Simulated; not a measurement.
**GePt, first-principles data**

GePt:
Space group Pnma (No. 62); a = 5.8363 Å, b = 3.7520 Å, c = 6.1640 Å, α = 90.00°, β = 90.00°, γ = 90.00°

```json
[
 {"atom": "Ge", "site": "4c", "symmetry": ".m.", "x": "0.1865", "y": "0.2500", "z": "0.4117"},
 {"atom": "Pt", "site": "4c", "symmetry": ".m.", "x": "0.0017", "y": "0.7500", "z": "0.1924"}
]
```

Space group Pnma (No. 62); conventional cell a = 5.836 Å, b = 3.752 Å, c = 6.164 Å, α = β = γ = 90.00°.

Method: DFT-PBE with PAW potentials. Geometry: relaxed at this level of theory. Other levels are named where they apply.

**Cell and energy**

```yaml
volume_per_atom: 16.87 Å³
density: 13.17 g/cm³
Formation energy from the elements (no fitted shifts): -0.47 eV/atom
```

**Electronic structure**

```yaml
electronic_character: metallic (no gap)
Density of states at the Fermi level: 0.26 states/eV per atom (mean over ±0.08 eV)
```

Measured values beside these (the calculation is for a static lattice, so differences also hold thermal and zero-point effects unless the basis says static lattice):

| quantity | measured | PBE | basis and source |
|---|---|---|---|
| ΔH_f (eV/atom) | -0.47 | -0.47 | room temperature; 298 K; as given in Amanda Wang, Ryan Kingsbury, Matthew McDermott et al., Scientific Reports (2021), doi:10.1038/s41598-021-94550-5 |

Symmetry was held in the PBE relaxation. No spin polarisation was allowed. The references are the lowest solids computed at this level, not always the standard phases. Scalar-relativistic: spin–orbit coupling is off unless named, which matters more the heavier the elements.

Potentials: the later of the program's two PAW sets.
